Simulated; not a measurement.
**BSiH5 (quintet): one geometry, many settings**

What do other methods and options give for BSiH5 (quintet) at this geometry, and how long do they take?

The runs use an electronic-structure code, Gaussian basis; the settings change from run to run.

23 further runs of the same task are left out: 10 that didn't finish, 13 set aside as unsound or not needed. Runs told in other sessions of the task aren't counted.

## (1) The system

The geometry is a PBE0/def2-TZVP stationary point (not a proven minimum) of the parent state, kept for this charge and spin.

7 atoms, charge 0, spin multiplicity 5.

Atoms are counted from 1 here; the program's logs count them from 0.

Bond lengths: Si1–B2 2.095 Å, Si1–H3 1.484 Å, Si1–H4 1.484 Å, Si1–H5 1.485 Å, B2–H6 1.205 Å, B2–H7 1.205 Å. Angles: B2–Si1–H3 106.7°, B2–Si1–H4 106.7°, B2–Si1–H5 110.0°, H3–Si1–H4 112.0°, H3–Si1–H5 110.6°, H4–Si1–H5 110.6°, Si1–B2–H6 89.3°, Si1–B2–H7 89.3°, H6–B2–H7 131.0°.

Coordinates:

```xyz
7
BH5Si
Si   -0.01826    0.00000    0.58006
B     0.12798    0.00000   -1.51031
H     0.66194   -1.23070    1.05511
H     0.66194    1.23070    1.05511
H    -1.44596    0.00000    0.98906
H    -0.37089   -1.09656   -1.53140
H    -0.37089    1.09656   -1.53140
```

## (2) BCCD on UHF/def2-SVP

The input, in.yaml:

```yaml
crystal:
  periodic: [false, false, false]
  atoms:
    - {symbol: Si, position_ang: [-0.018261, 0.000000, 0.580059]}
    - {symbol: B, position_ang: [0.127982, -0.000001, -1.510314]}
    - {symbol: H, position_ang: [0.661937, -1.230696, 1.055108]}
    - {symbol: H, position_ang: [0.661938, 1.230696, 1.055107]}
    - {symbol: H, position_ang: [-1.445963, 0.000001, 0.989065]}
    - {symbol: H, position_ang: [-0.370895, -1.096559, -1.531404]}
    - {symbol: H, position_ang: [-0.370894, 1.096559, -1.531405]}
basis:
  gaussian: {orbitals: def2-SVP}
magnetization: {spin_polarized: true, initial_magnetization: 4}
correlation: {method: bccd, electrons: outside_noble_gas}
output: {forces: true}
```

Run with:

```sh
$ dft run in.yaml --threads 1 --pin off --events-out ev --progress --plain --max-ram 2393MiB
```

Output, shortened:

```text
Functional definition: HF
  name "HF"
  cite "Fock, Z. Phys. 61, 126 (1930) doi:10.1007/BF01340294"
  parent pbe
[...]
569 factors; integrals over basis functions are off by at most 1.2e-3 eV
[...]
mean field -8597.49307380 eV, -315.9520428719 hartree, gradient 2.9e-6 eV, S^2 6.031906; 22 other end points of the search recorded, 0 dependent functions left out
determinant -8597.49307380 eV, -315.9520428719 hartree, with singles and doubles -8603.36859733 eV, -316.1679643792 hartree
determinant -8597.48209943 eV, -315.9516395715 hartree, with singles and doubles -8603.39850978 eV, -316.1690636415 hartree
determinant -8597.19151837 eV, -315.9409609144 hartree, with singles and doubles -8602.94335289 eV, -316.1523369344 hartree
determinant -8597.15441031 eV, -315.9395972183 hartree, with singles and doubles -8602.92378639 eV, -316.1516178786 hartree
determinant -8597.15365869 eV, -315.9395695967 hartree, with singles and doubles -8603.00482951 eV, -316.1545961583 hartree
determinant -8596.85901485 eV, -315.9287416355 hartree, with singles and doubles -8602.84603930 eV, -316.1487607257 hartree
determinant -8596.84359254 eV, -315.9281748761 hartree, with singles and doubles -8602.88798604 eV, -316.1503022401 hartree
determinant -8596.58470902 eV, -315.9186610821 hartree, with singles and doubles -8602.43938500 eV, -316.1338164560 hartree
[...]
determinant -8597.15365869 eV, -315.9395695967 hartree, with singles and doubles -8603.26845551 eV, -316.1642842353 hartree
determinant -8596.84359254 eV, -315.9281748761 hartree, with singles and doubles -8602.89502373 eV, -316.1505608706 hartree
determinant -8596.50265297 eV, -315.9156455780 hartree, with singles and doubles -8603.28204929 eV, -316.1647837972 hartree
6 core orbitals not correlated: weight in the atoms' cores, before any rotation towards them, 1.000 or more for the frozen orbitals, at most 0.000 for the correlated occupied ones
reference -8597.48209943 eV, -315.9516395715 hartree; 8, 4 occupied and 43, 47 virtual orbitals, 569 factors
second order -4.68145980 eV of doubles, -0.00000000 eV of singles
cycle   1  -5.91368431 eV  change    7.6e-3 eV  update   1.4e-2
[...]
cycle  18  -5.90622051 eV  change    3.2e-7 eV  update   1.2e-6
[...]
Total energy: -8603.38831994 eV, -316.1686891718 hartree
Atom 0 at    -0.018261     0.000000     0.580059 Å, force    -3.566957     0.000002     1.010865 eV/Å
Atom 1 at     0.127982    -0.000001    -1.510314 Å, force     1.445154    -0.000001     0.058710 eV/Å
Atom 2 at     0.661937    -1.230696     1.055108 Å, force     1.584792    -3.899879    -0.435903 eV/Å
Atom 3 at     0.661938     1.230696     1.055107 Å, force     1.584795     3.899877    -0.435906 eV/Å
Atom 4 at    -1.445963     0.000001     0.989065 Å, force    -0.225613    -0.000000    -0.598272 eV/Å
Atom 5 at    -0.370895    -1.096559    -1.531404 Å, force    -0.411086    -0.314606     0.200253 eV/Å
Atom 6 at    -0.370894     1.096559    -1.531405 Å, force    -0.411085     0.314606     0.200253 eV/Å
Dipole moment:    -0.023419     0.000000     0.157324 e Å
```

It took 42 s on 1 thread of Arm Neoverse V1, shared host; peak memory 0.3 GiB.

From the report: ⟨S²⟩ of the determinant 6.041 (pure quintet: 6.00); correlation -5.9062 eV; largest double amplitude 0.08.

## (3) BCCD on UHF/cc-pVDZ

Edit in.yaml of step 2 so:

```diff
@@ -11,5 +11,5 @@
 basis:
-  gaussian: {orbitals: def2-SVP}
+  gaussian: {orbitals: cc-pVDZ}
 magnetization: {spin_polarized: true, initial_magnetization: 4}
-correlation: {method: bccd, electrons: outside_noble_gas}
-output: {forces: true}
+correlation: {method: bccd, electrons: outside_noble_gas, diis_vectors: 4}
+accuracy: high
```

The command is unchanged.

Output, shortened:

```text
Functional definition: HF
  name "HF"
  cite "Fock, Z. Phys. 61, 126 (1930) doi:10.1007/BF01340294"
  parent pbe
[...]
1351 factors; integrals over basis functions are off by at most 3.6e-9 eV
[...]
mean field -8600.65561278 eV, -316.0682640359 hartree, gradient 2.8e-8 eV, S^2 6.035572; 29 other end points of the search recorded, 0 dependent functions left out
determinant -8600.65561278 eV, -316.0682640359 hartree, with singles and doubles -8606.61118501 eV, -316.2871272786 hartree
determinant -8600.65111694 eV, -316.0680988170 hartree, with singles and doubles -8606.63569661 eV, -316.2880280633 hartree
determinant -8600.37815348 eV, -316.0580675947 hartree, with singles and doubles -8606.18944792 eV, -316.2716287262 hartree
determinant -8600.35545312 eV, -316.0572333717 hartree, with singles and doubles -8606.25296384 eV, -316.2739628933 hartree
[...]
determinant -8600.37815348 eV, -316.0580675947 hartree, with singles and doubles -8606.19255600 eV, -316.2717429461 hartree
determinant -8600.35545312 eV, -316.0572333717 hartree, with singles and doubles -8606.49616118 eV, -316.2829002308 hartree
determinant -8600.27339205 eV, -316.0542176833 hartree, with singles and doubles -8606.12704758 eV, -316.2693355560 hartree
determinant -8599.75227410 eV, -316.0350669518 hartree, with singles and doubles -8606.52068428 eV, -316.2838014381 hartree
6 core orbitals not correlated: weight in the atoms' cores, before any rotation towards them, 1.000 or more for the frozen orbitals, at most 0.000 for the correlated occupied ones
reference -8600.65111694 eV, -316.0680988170 hartree; 8, 4 occupied and 43, 47 virtual orbitals, 1351 factors
second order -4.71441296 eV of doubles, -0.00000000 eV of singles
cycle   1  -5.98394386 eV  change    7.1e-3 eV  update   1.7e-2
[...]
cycle  39  -5.97518702 eV  change   4.5e-10 eV  update   1.1e-9
Total energy: -8606.62630396 eV, -316.2876828898 hartree
```

It took 90 s on 1 thread of Arm Neoverse V1, shared host; peak memory 0.36 GiB.

From the report: ⟨S²⟩ of the determinant 6.042 (pure quintet: 6.00); correlation -5.9752 eV; largest double amplitude 0.07.

## (4) CCSD(T) on UHF/cc-pVDZ

Edit in.yaml of step 3 so:

```diff
@@ -13,3 +13,4 @@
 magnetization: {spin_polarized: true, initial_magnetization: 4}
-correlation: {method: bccd, electrons: outside_noble_gas, diis_vectors: 4}
+correlation: {method: ccsd_t, electrons: outside_noble_gas}
 accuracy: high
+output: {forces: true}
```

The command is unchanged.

Output, shortened:

```text
Functional definition: HF
  name "HF"
  cite "Fock, Z. Phys. 61, 126 (1930) doi:10.1007/BF01340294"
  parent pbe
[...]
1351 factors; integrals over basis functions are off by at most 3.6e-9 eV
[...]
mean field -8600.65561278 eV, -316.0682640359 hartree, gradient 2.8e-8 eV, S^2 6.035572; 29 other end points of the search recorded, 0 dependent functions left out
determinant -8600.65561278 eV, -316.0682640359 hartree, with singles and doubles -8606.61118501 eV, -316.2871272786 hartree
determinant -8600.65111694 eV, -316.0680988170 hartree, with singles and doubles -8606.63569661 eV, -316.2880280633 hartree
determinant -8600.37815348 eV, -316.0580675947 hartree, with singles and doubles -8606.18944792 eV, -316.2716287262 hartree
determinant -8600.35545312 eV, -316.0572333717 hartree, with singles and doubles -8606.25296384 eV, -316.2739628933 hartree
[...]
second order -4.71441296 eV of doubles, -0.00000000 eV of singles
cycle   1  -5.99106313 eV  change   -1.7e-7 eV  update   4.8e-6
[...]
cycle  19  -5.99106313 eV  change  -2.9e-11 eV  update  7.4e-10
perturbative correction -0.21651132 eV, -0.0079566443 hartree
[...]
Total energy: -8606.85869139 eV, -316.2962229704 hartree
Atom 0 at    -0.018261     0.000000     0.580059 Å, force    -3.450441     0.000002     1.049479 eV/Å
Atom 1 at     0.127982    -0.000001    -1.510314 Å, force     1.688004    -0.000001    -0.113041 eV/Å
Atom 2 at     0.661937    -1.230696     1.055108 Å, force     1.637611    -3.550056    -0.391464 eV/Å
Atom 3 at     0.661938     1.230696     1.055107 Å, force     1.637614     3.550054    -0.391466 eV/Å
Atom 4 at    -1.445963     0.000001     0.989065 Å, force    -0.446458     0.000000    -0.549913 eV/Å
Atom 5 at    -0.370895    -1.096559    -1.531404 Å, force    -0.533165    -0.515900     0.198203 eV/Å
Atom 6 at    -0.370894     1.096559    -1.531405 Å, force    -0.533165     0.515901     0.198203 eV/Å
Dipole moment:     0.005978     0.000000     0.074395 e Å
```

It took 1.8 min on 1 thread of Arm Neoverse V1, shared host; peak memory 0.46 GiB.

From the report: ⟨S²⟩ of the determinant 6.042 (pure quintet: 6.00); correlation -6.2076 eV; T1 0.038; largest double amplitude 0.07.

## (5) All runs side by side

| level | correlated | functions | energy (eV) | time |
| --- | --- | --- | --- | --- |
| BCCD on UHF/def2-SVP | outside noble gas | 57 | -8603.3883 | 42 s |
| BCCD on UHF/cc-pVDZ | outside noble gas | 57 | -8606.6263 | 90 s |
| CCSD(T) on UHF/cc-pVDZ | outside noble gas | 57 | -8606.8587 | 1.8 min |

## (6) Summary of results

| quantity | value |
| --- | --- |
| runs | 3 |
| quickest | BCCD on UHF/def2-SVP, 42 s |
| slowest | CCSD(T) on UHF/cc-pVDZ, 1.8 min |

**Reading.** Total energies in different bases, with other cores or another treatment of relativity can't be set against each other. CCSD(T) on UHF/cc-pVDZ took 3 times as long as BCCD on UHF/def2-SVP; the jobs differ in more than the method.
